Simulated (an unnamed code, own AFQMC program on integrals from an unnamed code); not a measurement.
# BSiH2 (doublet): AFQMC on the coupled-cluster ladder at distance Si1–B2 = 3.691 Å, cc-pVDZ

Aim: compute BSiH2 (doublet) with auxiliary-field quantum Monte Carlo on the same integrals as coupled cluster, and set the energies side by side.

Program: unnamed code, Gaussian basis, and an in-house AFQMC program on its integrals; all values are calculated. Level of theory: cc-pVDZ, frozen cores. These are calculated values, not measurements.

To be run: PBE (unrestricted); r2SCAN (unrestricted); PBE0 (unrestricted); B3LYP (unrestricted); wB97M-V (unrestricted); B2PLYP (unrestricted); CCSD(T) on UHF; CCSDT(Q) on UHF; Phaseless AFQMC, CISD trial on UHF.

3 further runs of the same task are left out: 3 that didn't finish.

## Step 1: The system

The geometry derives from a PBE0/def2-TZVP stationary point (not a proven minimum). One bond is set to the value named and the two fragments are kept rigid.

4 atoms, charge 0, spin multiplicity 2.

Atoms are counted from 1 here; the program's logs count them from 0.

Bond lengths: Si1–H3 1.501 Å, Si1–H4 1.501 Å. Angles: H3–Si1–H4 107.0°.

Coordinates:

```
Si   -0.1258    0.0000    0.9515
B     0.2019    0.0000   -2.7249
H     0.6690   -1.2068    1.3569
H     0.6690    1.2068    1.3569
```

## Step 2: PBE (unrestricted)

in.yaml

```yaml
crystal:
  periodic: [false, false, false]
  atoms:
    - {symbol: Si, position_ang: [-0.125757, 0.000001, 0.951510]}
    - {symbol: B, position_ang: [0.201950, -0.000002, -2.724913]}
    - {symbol: H, position_ang: [0.669018, -1.206838, 1.356928]}
    - {symbol: H, position_ang: [0.669019, 1.206839, 1.356926]}
basis:
  gaussian: {orbitals: cc-pVDZ}
magnetization: {spin_polarized: true, initial_magnetization: 1}
hamiltonian: {xc: {name: PBE}}
output: {orbitals: {seedname: orbitals}}
```

On the command line:

```
$ dft run in.yaml --threads 1 --pin off --events-out ev --progress --plain --max-ram 1382MiB
```

The program printed:

```text
Functional definition: PBE
  name "PBE"
  cite "Perdew, Burke & Ernzerhof, Phys. Rev. Lett. 77, 3865 (1996) doi:10.1103/PhysRevLett.77.3865"
  parent pbe
  parameter kappa = 0.804
  parameter beta = 0.06672455060314922
  exchange = pbe_x(kappa = kappa, mu = beta*pi^2/3)
  correlation = pbe_c(beta = beta)
508 factors; their error is unknown
mean field evaluation 1: about -8569.1032 eV, gradient 1.5e1 eV
mean field evaluation 2: about -8359.6829 eV, gradient 9.8e1 eV
mean field evaluation 4: about -8541.5376 eV, gradient 3.6e1 eV
mean field evaluation 8: about -8573.3812 eV, gradient 3.5e-1 eV
mean field evaluation 16: about -8573.3697 eV, gradient 1.8e-5 eV
mean field evaluation 32: about -8573.0190 eV, gradient 9.2e-5 eV
mean field evaluation 64: about -8573.0651 eV, gradient 7.1e-1 eV
mean field evaluation 96: about -8573.3527 eV, gradient 5.9e-1 eV
mean field evaluation 128: about -8572.1730 eV, gradient 3.7e0 eV
mean field evaluation 160: about -8573.2584 eV, gradient 4.9e-1 eV
mean field -8573.36969626 eV, -315.0655250988 hartree, gradient 2.2e-6 eV, S^2 0.836505; 11 other end points of the search recorded, 0 dependent functions left out
reference -8573.36973201 eV, -315.0655264128 hartree; 11, 10 occupied and 31, 32 virtual orbitals, 508 factors
Total energy: -8573.36973201 eV, -315.0655264128 hartree
```

It took 2.4 s on 1 thread of AMD EPYC 9R45 (Zen 5), shared host.

From the report: ⟨S²⟩ of the determinant 0.837 (pure doublet: 0.75).

## Step 3: r2SCAN (unrestricted)

in.yaml: that of step 2 with these lines changed.

```diff
@@ -10,3 +10,2 @@
 magnetization: {spin_polarized: true, initial_magnetization: 1}
-hamiltonian: {xc: {name: PBE}}
-output: {orbitals: {seedname: orbitals}}
+hamiltonian: {xc: {name: r2SCAN}}
```

Launched as before.

The program printed, cut to the lines that bear on the results:

```text
Functional definition: r2SCAN
  name "r2SCAN"
  cite "Furness, Kaplan, Ning, Perdew & Sun, J. Phys. Chem. Lett. 11, 8208 (2020) doi:10.1021/acs.jpclett.0c02405"
  cite "Furness, Kaplan, Ning, Perdew & Sun, J. Phys. Chem. Lett. 11, 9248 (2020) doi:10.1021/acs.jpclett.0c03077"
  parent r2scan
[...]
508 factors; their error is unknown
[...]
mean field -8577.37360897 eV, -315.2126661771 hartree, gradient 6.9e-6 eV, S^2 1.012881; 13 other end points of the search recorded, 0 dependent functions left out
reference -8577.37362058 eV, -315.2126666038 hartree; 11, 10 occupied and 31, 32 virtual orbitals, 508 factors
Total energy: -8577.37362058 eV, -315.2126666038 hartree
```

It took 6 s on 1 thread of AMD EPYC 9R45 (Zen 5), shared host.

From the report: ⟨S²⟩ of the determinant 1.013 (pure doublet: 0.75).

## Step 4: PBE0 (unrestricted)

in.yaml: that of step 3 with these lines changed.

```diff
@@ -10,2 +10,3 @@
 magnetization: {spin_polarized: true, initial_magnetization: 1}
-hamiltonian: {xc: {name: r2SCAN}}
+hamiltonian: {xc: {name: PBE0}}
+output: {orbitals: {seedname: orbitals}}
```

Launched as before.

The program printed, cut to the lines that bear on the results:

```text
Functional definition: PBE0
  name "PBE0"
  cite "Adamo & Barone, J. Chem. Phys. 110, 6158 (1999) doi:10.1063/1.478522"
  cite "Perdew, Burke & Ernzerhof, Phys. Rev. Lett. 77, 3865 (1996) doi:10.1103/PhysRevLett.77.3865"
  parent pbe
[...]
404 factors; integrals over basis functions are off by at most 9.8e-4 eV
[...]
mean field -8574.29926881 eV, -315.0996862601 hartree, gradient 9.4e-6 eV, S^2 0.954612; 5 other end points of the search recorded, 0 dependent functions left out
reference -8574.29929541 eV, -315.0996872375 hartree; 11, 10 occupied and 31, 32 virtual orbitals, 404 factors
Total energy: -8574.29929541 eV, -315.0996872375 hartree
```

Run time: 1.2 s. Hardware: 1 thread of AMD EPYC 9R45 (Zen 5), shared host.

From the report: ⟨S²⟩ of the determinant 0.955 (pure doublet: 0.75).

## Step 5: B3LYP (unrestricted)

in.yaml: that of step 4 with these lines changed.

```diff
@@ -10,3 +10,2 @@
 magnetization: {spin_polarized: true, initial_magnetization: 1}
-hamiltonian: {xc: {name: PBE0}}
-output: {orbitals: {seedname: orbitals}}
+hamiltonian: {xc: {name: B3LYP}}
```

Launched as before.

The program printed, cut to the lines that bear on the results:

```text
Functional definition: B3LYP
  name "B3LYP"
  cite "Stephens, Devlin, Chabalowski & Frisch, J. Phys. Chem. 98, 11623 (1994) doi:10.1021/j100096a001"
  cite "Becke, Phys. Rev. A 38, 3098 (1988) doi:10.1103/PhysRevA.38.3098"
  cite "Lee, Yang & Parr, Phys. Rev. B 37, 785 (1988) doi:10.1103/PhysRevB.37.785"
  cite "Vosko, Wilk & Nusair, Can. J. Phys. 58, 1200 (1980) doi:10.1139/p80-159"
[...]
404 factors; integrals over basis functions are off by at most 9.8e-4 eV
[...]
mean field -8579.61596047 eV, -315.2950710746 hartree, gradient 9.8e-6 eV, S^2 0.869262; 5 other end points of the search recorded, 0 dependent functions left out
reference -8579.61619638 eV, -315.2950797442 hartree; 11, 10 occupied and 31, 32 virtual orbitals, 404 factors
Total energy: -8579.61619638 eV, -315.2950797442 hartree
```

Run time: 1.1 s. Hardware: 1 thread of AMD EPYC 9R45 (Zen 5), shared host.

From the report: ⟨S²⟩ of the determinant 0.869 (pure doublet: 0.75).

## Step 6: wB97M-V (unrestricted)

in.yaml: that of step 5 with these lines changed.

```diff
@@ -10,2 +10,3 @@
 magnetization: {spin_polarized: true, initial_magnetization: 1}
-hamiltonian: {xc: {name: B3LYP}}
+hamiltonian: {xc: {name: wB97M-V}}
+output: {orbitals: {seedname: orbitals}}
```

The command is unchanged.

The program printed, cut to the lines that bear on the results:

```text
Functional definition: wB97M-V
  name "wB97M-V"
  cite "Mardirossian & Head-Gordon, J. Chem. Phys. 144, 214110 (2016) doi:10.1063/1.4952647"
  cite "Becke, J. Chem. Phys. 107, 8554 (1997) doi:10.1063/1.475007"
  cite "Vydrov & Van Voorhis, J. Chem. Phys. 133, 244103 (2010) doi:10.1063/1.3521275"
  # Of w^i u^j: cxij and so on, Table III.
[...]
  gx(w, u) = 1 - cx + cx01*u + cx10*w
  gss(w, u) = css00 + css04*u^4 + css10*w + css20*w^2 + css43*w^4*u^3
  gos(w, u) = cos00 + cos10*w + (cos20 + cos21*u)*w^2 + (cos60 + cos61*u)*w^6
[...]
      + integral(e_c_pw_mod_opposite_spin*gos(b97_w_opposite, b97_u_opposite)) + vv10(b, c)
404 factors; integrals over basis functions are off by at most 9.8e-4 eV
149 factors; integrals over basis functions are off by at most 1.1e-5 eV
[...]
mean field -8577.76279676 eV, -315.2269685643 hartree, gradient 7.1e-6 eV, S^2 0.786661; 5 other end points of the search recorded, 0 dependent functions left out
reference -8577.76283583 eV, -315.2269700003 hartree; 11, 10 occupied and 31, 32 virtual orbitals, 404 factors
Total energy: -8577.76283583 eV, -315.2269700003 hartree
```

It took 3.7 s on 1 thread of AMD EPYC 9R45 (Zen 5), shared host.

From the report: ⟨S²⟩ of the determinant 0.787 (pure doublet: 0.75).

## Step 7: B2PLYP (unrestricted)

in.yaml: that of step 6 with these lines changed.

```diff
@@ -10,3 +10,3 @@
 magnetization: {spin_polarized: true, initial_magnetization: 1}
-hamiltonian: {xc: {name: wB97M-V}}
-output: {orbitals: {seedname: orbitals}}
+hamiltonian: {xc: {name: B2PLYP}}
+correlation: {electrons: outside_noble_gas}
```

Same command.

The program printed, cut to the lines that bear on the results:

```text
Functional definition: B2PLYP
  name "B2PLYP"
  cite "Grimme, J. Chem. Phys. 124, 034108 (2006) doi:10.1063/1.2148954"
  cite "Becke, Phys. Rev. A 38, 3098 (1988) doi:10.1103/PhysRevA.38.3098"
  cite "Lee, Yang & Parr, Phys. Rev. B 37, 785 (1988) doi:10.1103/PhysRevB.37.785"
[...]
404 factors; integrals over basis functions are off by at most 9.8e-4 eV
[...]
mean field -8573.36799293 eV, -315.0654625025 hartree, gradient 6.5e-6 eV, S^2 1.007204; 9 other end points of the search recorded, 0 dependent functions left out
6 core orbitals not correlated: weight in the atoms' cores, before any rotation towards them, 1.000 or more for the frozen orbitals, at most 0.000 for the correlated occupied ones
reference -8573.36814309 eV, -315.0654680208 hartree; 5, 4 occupied and 31, 32 virtual orbitals, 404 factors
second order -4.22718636 eV of doubles, -0.00000000 eV of singles
Total energy: -8574.50948340 eV, -315.1074115038 hartree
```

Run time: 2.7 s. Hardware: 1 thread of AMD EPYC 9R45 (Zen 5), shared host.

From the report: ⟨S²⟩ of the determinant 1.007 (pure doublet: 0.75).

## Step 8: CCSD(T) on UHF

in.yaml: that of step 7 with these lines changed.

```diff
@@ -10,3 +10,2 @@
 magnetization: {spin_polarized: true, initial_magnetization: 1}
-hamiltonian: {xc: {name: B2PLYP}}
-correlation: {electrons: outside_noble_gas}
+correlation: {method: ccsd_t, electrons: outside_noble_gas, hamiltonian_folder: ham}
```

Launched as before.

The program printed, cut to the lines that bear on the results:

```text
Functional definition: HF
  name "HF"
  cite "Fock, Z. Phys. 61, 126 (1930) doi:10.1007/BF01340294"
  parent pbe
[...]
404 factors; integrals over basis functions are off by at most 9.8e-4 eV
[...]
mean field -8559.45228003 eV, -314.5540694860 hartree, gradient 6.6e-7 eV, S^2 1.229478; 32 other end points of the search recorded, 0 dependent functions left out
determinant -8559.45228003 eV, -314.5540694860 hartree, with singles and doubles -8564.00066773 eV, -314.7212196511 hartree
determinant -8559.39041435 eV, -314.5517959642 hartree, with singles and doubles -8563.91246787 eV, -314.7179783658 hartree
determinant -8559.37284114 eV, -314.5511501606 hartree, with singles and doubles -8563.86053959 eV, -314.7160700368 hartree
determinant -8559.34958208 eV, -314.5502954058 hartree, with singles and doubles -8563.84886491 eV, -314.7156410002 hartree
[...]
determinant -8559.15277662 eV, -314.5430629387 hartree, with singles and doubles -8563.94038392 eV, -314.7190042618 hartree
determinant -8559.08566872 eV, -314.5405967690 hartree, with singles and doubles -8563.89038419 eV, -314.7171668057 hartree
determinant -8559.24398645 eV, -314.5464148381 hartree, with singles and doubles -8564.03484049 eV, -314.7224754766 hartree
determinant -8559.24398645 eV, -314.5464148381 hartree, with singles and doubles -8564.04261365 eV, -314.7227611351 hartree
6 core orbitals not correlated: weight in the atoms' cores, before any rotation towards them, 1.000 or more for the frozen orbitals, at most 0.000 for the correlated occupied ones
reference -8559.45228003 eV, -314.5540694860 hartree; 5, 4 occupied and 31, 32 virtual orbitals, 404 factors
second order -3.15656315 eV of doubles, -0.00000000 eV of singles
cycle   1  -4.58314001 eV  change    6.7e-7 eV  update   4.2e-6
perturbative correction -0.09463738 eV, -0.0034778597 hartree
Total energy: -8564.13005742 eV, -314.7259746344 hartree
```

Run time: 6.5 s. Hardware: 1 thread of AMD EPYC 9R45 (Zen 5), shared host.

From the report: ⟨S²⟩ of the determinant 1.229 (pure doublet: 0.75); correlation -4.6778 eV; T1 0.077; largest double amplitude 0.13.

This run also writes the integrals to the folder ham.

## Step 9: CCSDT(Q) on UHF

in.yaml: that of step 8 with these lines changed.

```diff
@@ -10,2 +10,2 @@
 magnetization: {spin_polarized: true, initial_magnetization: 1}
-correlation: {method: ccsd_t, electrons: outside_noble_gas, hamiltonian_folder: ham}
+correlation: {method: ccsdt_q, electrons: outside_noble_gas}
```

The command is unchanged.

The program printed, cut to the lines that bear on the results:

```text
Functional definition: HF
  name "HF"
  cite "Fock, Z. Phys. 61, 126 (1930) doi:10.1007/BF01340294"
  parent pbe
[...]
774 factors; integrals over basis functions are off by at most 1.5e-7 eV
[...]
mean field -8559.45231263 eV, -314.5540706838 hartree, gradient 5.2e-7 eV, S^2 1.229482; 35 other end points of the search recorded, 0 dependent functions left out
determinant -8559.45231263 eV, -314.5540706838 hartree, with singles and doubles -8564.00070145 eV, -314.7212208902 hartree
determinant -8559.39045546 eV, -314.5517974750 hartree, with singles and doubles -8563.91250696 eV, -314.7179798024 hartree
determinant -8559.37288480 eV, -314.5511517650 hartree, with singles and doubles -8563.86058508 eV, -314.7160717084 hartree
determinant -8559.34961962 eV, -314.5502967855 hartree, with singles and doubles -8563.84890711 eV, -314.7156425508 hartree
[...]
determinant -8559.08570718 eV, -314.5405981822 hartree, with singles and doubles -8563.89043429 eV, -314.7171686466 hartree
determinant -8559.24401720 eV, -314.5464159681 hartree, with singles and doubles -8564.03488168 eV, -314.7224769906 hartree
determinant -8559.24401720 eV, -314.5464159681 hartree, with singles and doubles -8564.04265346 eV, -314.7227625979 hartree
6 core orbitals not correlated: weight in the atoms' cores, before any rotation towards them, 1.000 or more for the frozen orbitals, at most 0.000 for the correlated occupied ones
reference -8559.45231263 eV, -314.5540706838 hartree; 5, 4 occupied and 31, 32 virtual orbitals, 774 factors
second order -3.15659020 eV of doubles, -0.00000000 eV of singles
cycle   1  -3.98011309 eV  change   -8.2e-1 eV  update   9.0e-2
[...]
cycle  87  -4.72874307 eV  change    5.2e-7 eV  update   9.1e-7
perturbative correction -0.00648009 eV, -0.0002381387 hartree
Total energy: -8564.18753578 eV, -314.7280869250 hartree
```

Wall time 22 s (1 thread of AMD EPYC 9R45 (Zen 5), shared host); peak memory 0.27 GiB.

From the report: ⟨S²⟩ of the determinant 1.229 (pure doublet: 0.75); correlation -4.7352 eV; T1 0.086; largest double amplitude 0.13.

## Step 10: Phaseless AFQMC, CISD trial on UHF

It reads the integrals that the CCSD(T) run on this determinant wrote.

On the command line:

```
$ afqmc ham --method phaseless --trial cisd --walkers 60 --populations 1 --least-time 40 --time-step 0.005 --steps-per-block 50 --equilibration-blocks 40 --max-blocks 300 --target-error 0.00072 --factor-cut 1e-05 --start spin_pure --seed 2913 --release-times 0.24,0.51,0.99,1.62,2.4 --release-step 0.03 --release-every 4 --taylor-order 6
```

The program printed:

```text
orbitals 36  electrons 5 4  factors 246 of 404
reference energy -314.55406949 Eh
CCSD correlation -0.16842707 Eh in 31 cycles, weight of the determinant in the CISD state 0.7691
energy of the start -314.700839 Eh
 block  time / (1/Eh)  mean weight  energy / Eh
     1     0.250  0.9992  -314.706735
     2     0.500  1.0007  -314.710233
     3     0.750  1.0006  -314.715564
     4     1.000  0.9999  -314.717761
     5     1.250  1.0017  -314.720400
     6     1.500  1.0007  -314.724889
     7     1.750  0.9999  -314.724259
     8     2.000  1.0005  -314.729168
     9     2.250  0.9994  -314.727451
    10     2.500  1.0002  -314.724099
    11     2.750  0.9998  -314.723369
    16     4.000  0.9970  -314.743130
    21     5.250  1.0007  -314.726832
    26     6.500  1.0018  -314.729141
    31     7.750  1.0001  -314.725803
    36     9.000  1.0017  -314.721285
    41    10.250  0.9993  -314.723946
    46    11.500  1.0010  -314.720950
    51    12.750  0.9999  -314.725593
    56    14.000  0.9991  -314.734667
    61    15.250  1.0003  -314.726351
    66    16.500  0.9985  -314.728743
    71    17.750  0.9998  -314.727939
    76    19.000  1.0000  -314.725688
    81    20.250  0.9976  -314.717495
    86    21.500  1.0023  -314.725271
    91    22.750  0.9992  -314.727571
    96    24.000  1.0005  -314.724591
   101    25.250  0.9995  -314.726283
   106    26.500  0.9996  -314.721052
   111    27.750  0.9995  -314.720843
   116    29.000  0.9980  -314.726491
   121    30.250  1.0040  -314.731718
   126    31.500  0.9989  -314.723355
   131    32.750  1.0010  -314.731545
   136    34.000  1.0010  -314.722896
   141    35.250  0.9985  -314.718257
   146    36.500  1.0006  -314.721307
   151    37.750  0.9990  -314.729066
   156    39.000  0.9993  -314.724348
   161    40.250  0.9990  -314.727431
   166    41.500  0.9999  -314.724292
   171    42.750  0.9981  -314.726155
   176    44.000  1.0023  -314.726379
   181    45.250  1.0009  -314.731645
   186    46.500  0.9998  -314.727372
   191    47.750  1.0013  -314.730342
   196    49.000  0.9988  -314.726138
blocks merged  error / Eh  count
     1  0.000296  160
     2  0.000373  80
     4  0.000469  40
     8  0.000522  20
    16  0.000621  10
released: time / (1/Eh)  energy / Eh  error  mean overlap
  0.24  -314.726725  0.000528  0.9945
  0.51  -314.726872  0.000454  0.9830
  0.99  -314.727213  0.000454  0.9883
  1.62  -314.726260  0.000687  1.0261
  2.40  -314.726499  0.000746  1.0268
energy -314.726323 +/- 0.000522 Eh
```

Energy -8564.1395 ± 0.0142 eV. Caveats: constraint bias not in the error.

## Step 11: AFQMC on the ladder

On the UHF determinant, counted from CCSDT(Q) (a yardstick, not exact):

```csv
level,energy (eV),from CCSDT(Q) (meV),statistical error (meV)
HF,-8559.4523,+4735.3,
MP2,-8562.6088,+1578.7,
CCSD,-8564.0354,+152.1,
CCSD(T),-8564.1301,+57.5,
CCSDT(Q),-8564.1875,0.0,
"Phaseless AFQMC, CISD trial, step 0.005, 60 walkers",-8564.1395,+48.0,14.2
```

The functionals' totals stand on their own zeros and serve differences with other points: PBE -8573.370 eV; r2SCAN -8577.374 eV; PBE0 -8574.299 eV; B3LYP -8579.616 eV; wB97M-V -8577.763 eV; B2PLYP -8574.509 eV.

## Step 12: Outcome

| quantity | value |
| --- | --- |
| CCSD(T) on UHF from CCSDT(Q) | +57.5 meV |
| Phaseless AFQMC, CISD trial on UHF from CCSDT(Q) | +48.0 ± 14.2 meV |

**Reading.** On UHF the phaseless walk with the CISD trial lies +48.0 meV from CCSDT(Q), 3 times its error bar. Error bars are statistical and leave out the constraint, the time step and what remains of the start.
